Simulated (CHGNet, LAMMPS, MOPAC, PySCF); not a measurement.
# Rock-salt MgO, equilibrium lattice constant a

Reference value: 4.189 Å (measured, static lattice: zero-point anharmonic expansion removed; as tabulated in Mejia-Rodriguez and Trickey (2018), arXiv:1807.09216).

Q: What do ionic model bush1994, ionic model lewis1985c, ionic model matsui1994, AM1 semi-empirical Hartree-Fock (MOPAC), CHGNet 0.3.0, PBE, PBE0, Hartree–Fock, MP2, CCSD, CCSD(T) give, and how far is each from the reference?

A: 
```json
[
 {"level (code)": "ionic model bush1994 (shell model, LAMMPS)", "value (Å)": "4.206", "error (%)": "+0.41"},
 {"level (code)": "ionic model lewis1985c (shell model, LAMMPS)", "value (Å)": "4.198", "error (%)": "+0.21"},
 {"level (code)": "ionic model matsui1994 (rigid ions, LAMMPS)", "value (Å)": "4.129", "error (%)": "-1.43"},
 {"level (code)": "AM1 semi-empirical Hartree-Fock (MOPAC)", "value (Å)": "4.697", "error (%)": "+12.1"},
 {"level (code)": "CHGNet 0.3.0", "value (Å)": "4.257", "error (%)": "+1.62"},
 {"level (code)": "PBE (PySCF)", "value (Å)": "4.257 ± 0.02", "error (%)": "+1.62"},
 {"level (code)": "PBE0 (PySCF)", "value (Å)": "4.204 ± 0.02", "error (%)": "+0.36"},
 {"level (code)": "Hartree–Fock (PySCF)", "value (Å)": "4.182 ± 0.02", "error (%)": "-0.17"},
 {"level (code)": "MP2 (PySCF)", "value (Å)": "4.247 ± 0.02", "error (%)": "+1.38"},
 {"level (code)": "CCSD (PySCF)", "value (Å)": "4.226 ± 0.02", "error (%)": "+0.88"},
 {"level (code)": "CCSD(T) (PySCF)", "value (Å)": "4.236 ± 0.02", "error (%)": "+1.12"}
]
```

Once the reference is moved by up to 0.12 % (a margin picked here for doubts on the reference and the settings) and values within 0.10 % count as equal, the nearest by the central values can be Hartree–Fock (-0.17 %) or ionic model lewis1985c (+0.21 %); within the bars of ± 0.02 Å it can also be PBE0 (+0.36 %). Among them AM1 semi-empirical Hartree-Fock (MOPAC) (+12.1 %) misses by most. Within 2 %: ionic model bush1994, ionic model lewis1985c, ionic model matsui1994, CHGNet 0.3.0, PBE, PBE0, Hartree–Fock, MP2, CCSD, CCSD(T).

A ± on a computed value is a rough bar: the spread of its extrapolation, a floor set from checks against published values, or a statistical error. AM1 semi-empirical Hartree-Fock (MOPAC): the cell moved over 20 % in volume from its start. AM1 semi-empirical Hartree-Fock (MOPAC): the method was fitted mainly to molecules. AM1 semi-empirical Hartree-Fock (MOPAC): the run uses a supercell at the zone centre in place of a k mesh.

Empirical potentials (ionic model bush1994, ionic model lewis1985c, ionic model matsui1994) are fitted to chosen data: where that held the value shown, agreement is built in, and what lay outside the fit can be far off. Machine-learned potentials (CHGNet 0.3.0) are trained on DFT data: a solid inside that data is no test of them.

Differences are worked out from the printed values.
